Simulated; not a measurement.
In PBE in a plane-wave PAW code, SnTe in the rock salt structure (Fm-3m) relaxes to a = 6.410 Å. Sn has 6 nearest neighbours from 3.20 Å (octahedral); Te has 6 nearest neighbours from 3.20 Å (octahedral). Its formation energy from the elements is -0.29 eV/atom, with no fitted shifts.

It is gapped at this level: 0.05 eV (direct). The valence maximum lies at L and the conduction minimum at L (4 equivalent valleys).

Measured, for comparison: gap (eV) 0.30 [bulk gap, ARPES or transport; 0 K or low temperature; 4 K; as given in Yoichi Ando, Journal of the Physical Society of Japan (2013), arXiv:1304.5693] against 0.05 (no spin–orbit coupling); a (Å) 6.316 [room temperature; as given in Ayanesh Maiti, Ankita Singh, Kartik K. Iyer et al., Applied Physics Letters (2022), arXiv:2109.01420] against 6.410; ΔH_f (eV/atom) -0.31 [room temperature; 298 K; as given in Amanda Wang, Ryan Kingsbury, Matthew McDermott et al., Scientific Reports (2021), doi:10.1038/s41598-021-94550-5] against -0.29. The calculation is for a static lattice.

The cell was relaxed with PBE under the symmetry of its start. The references are the lowest solids computed at this level, not always the standard phases. Scalar-relativistic: spin–orbit coupling is off unless named, which matters more the heavier the elements.

Potentials: the earlier of the program's two PAW sets.
